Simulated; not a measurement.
# CH2Li (doublet): from Hartree-Fock to the top rungs at distance C1–H3 = 2.447 Å, 6-31G, part 2 of 2

Gaussian basis; 6-31G, core rule «outside noble gas», up to 2 orbitals frozen.

### 8 CCSDT(Q) on UHF

Input file in.yaml:

```yaml
crystal:
  periodic: [false, false, false]
  atoms:
    - {symbol: C, position_ang: [0.000000, -0.051577, 0.528860]}
    - {symbol: Li, position_ang: [0.000000, -0.051577, -1.380155]}
    - {symbol: H, position_ang: [0.000000, 1.897517, 2.008333]}
    - {symbol: H, position_ang: [0.000000, -0.927737, 1.193915]}
basis:
  gaussian: {orbitals: 6-31G}
magnetization: {spin_polarized: true, initial_magnetization: 1}
correlation: {method: ccsdt_q, electrons: outside_noble_gas}
```

Launch:

```console
dft run in.yaml --threads 1 --pin off --events-out ev --progress --plain --max-ram 2393MiB
```

What it wrote, shortened:

```text
Functional definition: HF
  name "HF"
  cite "Fock, Z. Phys. 61, 126 (1930) doi:10.1007/BF01340294"
  parent pbe
[...]
499 factors; integrals over basis functions are off by at most 1.6e-7 eV
[...]
mean field -1259.12018999 eV, -46.2718135199 hartree, gradient 4.0e-6 eV, S^2 1.668916; 17 other end points of the search recorded, 0 dependent functions left out
determinant -1259.12018999 eV, -46.2718135199 hartree, with singles and doubles -1261.13615407 eV, -46.3458988334 hartree
determinant -1258.35310114 eV, -46.2436235246 hartree, with singles and doubles -1260.75864327 eV, -46.3320255674 hartree
determinant -1257.90814406 eV, -46.2272716535 hartree, with singles and doubles -1260.15117048 eV, -46.3097013540 hartree
determinant -1257.02626072 eV, -46.1948630385 hartree, with singles and doubles -1259.52295781 eV, -46.2866149643 hartree
[...]
determinant -1255.98229217 eV, -46.1564979019 hartree, with singles and doubles -1257.87239731 eV, -46.2259579846 hartree
determinant -1259.12018999 eV, -46.2718135199 hartree, with singles and doubles -1261.21756636 eV, -46.3488906796 hartree
determinant -1258.35310114 eV, -46.2436235246 hartree, with singles and doubles -1261.05168915 eV, -46.3427948047 hartree
determinant -1257.12703764 eV, -46.1985665218 hartree, with singles and doubles -1261.02394986 eV, -46.3417754046 hartree
2 core orbitals not correlated: weight in the atoms' cores, before any rotation towards them, 1.000 or more for the frozen orbitals, at most 0.000 for the correlated occupied ones
reference -1259.12018999 eV, -46.2718135199 hartree; 4, 3 occupied and 16, 17 virtual orbitals, 499 factors
second order -1.56710235 eV of doubles, -0.00000000 eV of singles
cycle   1  -1.82346638 eV  change   -2.6e-1 eV  update   5.6e-2
[...]
cycle  61  -2.23678705 eV  change   -1.2e-7 eV  update   7.6e-8
perturbative correction -0.01139853 eV, -0.0004188881 hartree
Total energy: -1261.36837557 eV, -46.3544328161 hartree
```

Run time: 4.6 s. Hardware: 1 thread of Arm Neoverse V1, shared host.

From the report: ⟨S²⟩ of the determinant 1.669 (pure doublet: 0.75); correlation -2.2482 eV; T1 0.076; largest double amplitude 0.23. The determinant is far from a pure spin state, so its energy mixes those of several spin states (harmless only where they are near-degenerate, as at dissociation).

### 9 CCSDTQ on ROHF

Changes to in.yaml since step 8:

```diff
@@ -9,3 +9,3 @@
   gaussian: {orbitals: 6-31G}
-magnetization: {spin_polarized: true, initial_magnetization: 1}
-correlation: {method: ccsdt_q, electrons: outside_noble_gas}
+magnetization: {spin_polarized: false, initial_magnetization: 1}
+correlation: {method: ccsdtq, electrons: outside_noble_gas}
```

Same command.

What it wrote, shortened:

```text
Functional definition: HF
  name "HF"
  cite "Fock, Z. Phys. 61, 126 (1930) doi:10.1007/BF01340294"
  parent pbe
[...]
499 factors; integrals over basis functions are off by at most 1.6e-7 eV
[...]
mean field -1257.09328951 eV, -46.1973263012 hartree, gradient 6.1e-6 eV, S^2 0.750000; 12 other end points of the search recorded, 0 dependent functions left out
[...]
determinant -1257.09328951 eV, -46.1973263012 hartree, with singles and doubles -1261.06201106 eV, -46.3431741280 hartree
determinant -1256.98754988 eV, -46.1934404413 hartree, with singles and doubles -1259.52078173 eV, -46.2865349947 hartree
determinant -1256.61676625 eV, -46.1798143942 hartree, with singles and doubles -1259.12401530 eV, -46.2719540974 hartree
determinant -1254.00670115 eV, -46.0838962708 hartree, with singles and doubles -1258.30156432 eV, -46.2417295812 hartree
determinant -1256.48890418 eV, -46.1751155500 hartree, with singles and doubles -1261.11731599 eV, -46.3452065466 hartree
determinant -1256.48890418 eV, -46.1751155500 hartree, with singles and doubles -1261.15272786 eV, -46.3465079088 hartree
determinant -1257.09328951 eV, -46.1973263012 hartree, with singles and doubles -1261.13450701 eV, -46.3458383051 hartree
unrestricted determinant -1259.12018999 eV, -46.2718135199 hartree, S^2 1.6689
2 core orbitals not correlated: weight in the atoms' cores, before any rotation towards them, 1.000 or more for the frozen orbitals, at most 0.000 for the correlated occupied ones
reference -1257.09328951 eV, -46.1973263012 hartree; 4, 3 occupied and 16, 17 virtual orbitals, 499 factors
second order -2.59203112 eV of doubles, -0.02763371 eV of singles
cycle   1  -3.09527599 eV  change   -4.7e-1 eV  update   1.6e-1
[...]
cycle  35  -4.27398798 eV  change    5.4e-8 eV  update   8.5e-7
Total energy: -1261.36727749 eV, -46.3543924624 hartree
```

Wall time 32 s (1 thread of Arm Neoverse V1, shared host).

From the report: correlation -4.2740 eV; T1 0.098; largest double amplitude 0.20.

### 10 CASSCF and MRCISD+Q, 3 electrons in 3 orbitals

Changes to in.yaml since step 9:

```diff
@@ -10,2 +10,2 @@
 magnetization: {spin_polarized: false, initial_magnetization: 1}
-correlation: {method: ccsdtq, electrons: outside_noble_gas}
+correlation: {method: fic_mrcisd_q, electrons: outside_noble_gas, active_space: {window: {electrons: 3, orbitals: 3}}}
```

The command is unchanged.

What it wrote, shortened:

```text
Functional definition: HF
  name "HF"
  cite "Fock, Z. Phys. 61, 126 (1930) doi:10.1007/BF01340294"
  parent pbe
[...]
317 factors; integrals over basis functions are off by at most 2.8e-4 eV
[...]
mean field -1257.09328117 eV, -46.1973259944 hartree, gradient 6.1e-6 eV, S^2 0.750000; 11 other end points of the search recorded, 0 dependent functions left out
reference -1257.09328117 eV, -46.1973259944 hartree; 6, 5 occupied and 16, 17 virtual orbitals, 317 factors
state -1259.24504342 eV, -46.2764017986 hartree
contracted CI cycle   1: correlation 0.00000000 eV, 0.0000000000 hartree, residual 1.03e1 eV
contracted CI cycle   2: correlation -1.91887268 eV, -0.0705172704 hartree, residual 1.64e0 eV
contracted CI cycle   3: correlation -1.99672584 eV, -0.0733783212 hartree, residual 5.64e-1 eV
contracted CI cycle   4: correlation -2.00580898 eV, -0.0737121206 hartree, residual 1.94e-1 eV
contracted CI cycle   5: correlation -2.00702941 eV, -0.0737569705 hartree, residual 7.32e-2 eV
contracted CI cycle   6: correlation -2.00720214 eV, -0.0737633181 hartree, residual 2.67e-2 eV
contracted CI cycle   7: correlation -2.00722314 eV, -0.0737640897 hartree, residual 9.56e-3 eV
contracted CI cycle   8: correlation -2.00722591 eV, -0.0737641916 hartree, residual 3.75e-3 eV
contracted CI cycle   9: correlation -2.00722632 eV, -0.0737642067 hartree, residual 1.43e-3 eV
contracted CI cycle  10: correlation -2.00722639 eV, -0.0737642091 hartree, residual 5.18e-4 eV
state -1259.24504342 eV, -46.2764017986 hartree; corrected -1261.35750633 eV, -46.3540333786 hartree
Total energy: -1261.35750633 eV, -46.3540333786 hartree
```

Wall time 0.51 s (1 thread of Arm Neoverse V1, shared host).

From the report: 5 determinants; active occupations 1.52, 1.00, 0.48.

### 11 CASSCF and NEVPT2, 3 electrons in 3 orbitals

Changes to in.yaml since step 10:

```diff
@@ -10,2 +10,2 @@
 magnetization: {spin_polarized: false, initial_magnetization: 1}
-correlation: {method: fic_mrcisd_q, electrons: outside_noble_gas, active_space: {window: {electrons: 3, orbitals: 3}}}
+correlation: {method: sc_nevpt2, electrons: outside_noble_gas, active_space: {window: {electrons: 3, orbitals: 3}}}
```

The command is unchanged.

What it wrote, shortened:

```text
Functional definition: HF
  name "HF"
  cite "Fock, Z. Phys. 61, 126 (1930) doi:10.1007/BF01340294"
  parent pbe
[...]
317 factors; integrals over basis functions are off by at most 2.8e-4 eV
[...]
mean field -1257.09328117 eV, -46.1973259944 hartree, gradient 6.1e-6 eV, S^2 0.750000; 11 other end points of the search recorded, 0 dependent functions left out
reference -1257.09328117 eV, -46.1973259944 hartree; 6, 5 occupied and 16, 17 virtual orbitals, 317 factors
state -1259.24504342 eV, -46.2764017986 hartree
state -1259.24504342 eV, -46.2764017986 hartree; corrected -1260.87821195 eV, -46.3364196351 hartree
Total energy: -1260.87821195 eV, -46.3364196351 hartree
```

Wall time 0.33 s (1 thread of Arm Neoverse V1, shared host).

From the report: 5 determinants; active occupations 1.52, 1.00, 0.48.

### 12 Full CI

Changes to in.yaml since step 11:

```diff
@@ -10,2 +10,2 @@
 magnetization: {spin_polarized: false, initial_magnetization: 1}
-correlation: {method: sc_nevpt2, electrons: outside_noble_gas, active_space: {window: {electrons: 3, orbitals: 3}}}
+correlation: {method: fci, electrons: outside_noble_gas}
```

Launched as before.

What it wrote, shortened:

```text
Functional definition: HF
  name "HF"
  cite "Fock, Z. Phys. 61, 126 (1930) doi:10.1007/BF01340294"
  parent pbe
[...]
499 factors; integrals over basis functions are off by at most 1.6e-7 eV
[...]
mean field -1257.09328951 eV, -46.1973263012 hartree, gradient 6.1e-6 eV, S^2 0.750000; 11 other end points of the search recorded, 0 dependent functions left out
determinant -1257.09328951 eV, -46.1973263012 hartree, with singles and doubles -1261.06194706 eV, -46.3431717760 hartree
determinant -1256.98754988 eV, -46.1934404413 hartree, with singles and doubles -1259.52078417 eV, -46.2865350843 hartree
determinant -1256.61676625 eV, -46.1798143942 hartree, with singles and doubles -1259.12401542 eV, -46.2719541017 hartree
unrestricted determinant -1259.12018999 eV, -46.2718135198 hartree, S^2 1.6689
2 core orbitals not correlated: weight in the atoms' cores, before any rotation towards them, 1.000 or more for the frozen orbitals, at most 0.000 for the correlated occupied ones
reference -1257.09328951 eV, -46.1973263012 hartree; 4, 3 occupied and 16, 17 virtual orbitals, 499 factors
state -1261.36827284 eV, -46.3544290408 hartree
Total energy: -1261.36827284 eV, -46.3544290408 hartree
```

It took 32 s on 1 thread of Arm Neoverse V1, shared host; peak memory 0.47 GiB.

From the report: 2,741,268 determinants, symmetry A''.

### 13 How many determinants matter

Natural occupations of the FCI state about the gap (report; correlated orbitals 1 to 10): 1.969, 1.955, 1.534, 0.988, 0.459, 0.030, 0.027, 0.014, 0.011, 0.005. The count of effectively unpaired electrons, Σ n²(2 − n)², is 2.03; a single determinant of this spin has 1.

### 14 Misses and costs

The yardstick is full CI for this spin, exact in this basis with these frozen cores. Rows without a time come out of other runs: HF, MP2 and CCSD of CCSD(T), CCSDT of CCSDT(Q), CASSCF and MRCISD of the multireference runs.

| method | energy from the lowest ROHF (meV) | from FCI (meV) | time |
| --- | --- | --- | --- |
| ROHF | 0.0 | +4275.0 |  |
| UHF | -2026.9 | +2248.1 |  |
| RMP2 | -2619.6 | +1655.4 |  |
| UMP2 | -3594.0 | +681.0 |  |
| CISD | -3632.6 | +642.4 | 0.48 s |
| RCCSD | -4041.2 | +233.8 |  |
| UCCSD | -4124.3 | +150.7 |  |
| RCCSD(T) | -4289.2 | -14.2 | 1 s |
| UCCSD(T) | -4196.7 | +78.3 | 1.4 s |
| BCCD(T) | -4203.9 | +71.1 | 1.2 s |
| RCCSDT | -4266.5 | +8.5 |  |
| UCCSDT | -4263.7 | +11.3 |  |
| RCCSDT(Q) | -4272.9 | +2.1 | 3.7 s |
| UCCSDT(Q) | -4275.1 | -0.1 | 4.6 s |
| RCCSDTQ | -4274.0 | +1.0 | 32 s |
| CASSCF pair | -2151.8 | +2123.2 |  |
| NEVPT2 pair | -3784.9 | +490.1 | 0.33 s |
| MRCISD pair | -4159.0 | +116.0 |  |
| MRCISD+Q pair | -4264.2 | +10.8 | 0.51 s |
| FCI | -4275.0 | 0 | 32 s |

Among the levels timed on like hardware and quicker than the yardstick, those that no quicker one beats, quickest first: NEVPT2 pair (0.33 s, +490.1 meV); MRCISD+Q pair (0.51 s, +10.8 meV); RCCSDT(Q) (3.7 s, +2.1 meV); UCCSDT(Q) (4.6 s, -0.1 meV).

### 15 What came out

The summary covers parts 1 to 2.

| quantity | value |
| --- | --- |
| FCI from the ROHF energy | -4.2750 eV |
| RMP2 from FCI | +1655.4 meV |
| UMP2 from FCI | +681.0 meV |
| RCCSD from FCI | +233.8 meV |
| RCCSD(T) from FCI | -14.2 meV |
| UCCSD(T) from FCI | +78.3 meV |
| RCCSDT(Q) from FCI | +2.1 meV |
| UCCSDT(Q) from FCI | -0.1 meV |
| NEVPT2 pair from FCI | +490.1 meV |
| MRCISD+Q pair from FCI | +10.8 meV |
| levels within 1 kcal/mol (43 meV) | RCCSD(T), RCCSDT, UCCSDT, RCCSDT(Q), UCCSDT(Q), RCCSDTQ, MRCISD+Q pair |
| T1 diagnostic | 0.121 |
| effectively unpaired electrons | 2.03 |

**Reading.** RCCSD(T) lands -14.2 meV from the yardstick (0.3 % of the correlation energy). CCSD(T) misses by -14.2 meV on the restricted determinant and by +78.3 meV on the unrestricted one; the two need not hold the same state or core. RCCSD(T) falls below full CI, which methods that aren't variational can do. The occupations show strong static correlation (2.0 unpaired electrons where one determinant has 1). Coupled cluster on one determinant still stays close here. Of the multireference levels listed MRCISD+Q pair comes nearest in total energy (+10.8 meV), which doesn't show that its space is the better one. These misses are within one basis, not against nature; the frozen cores of restricted and unrestricted runs differ, which can shift their rows.

Levels on UHF freeze UHF's core orbitals, full CI those of ROHF, so the U rows can settle a little off it for that reason alone.


UCCSDT(Q) reaches 0.1 meV from the reference in 4.6 s, where FCI took 32 s; the quickest level in the cost chart, NEVPT2 pair, takes 0.33 s and misses by 490.1 meV.
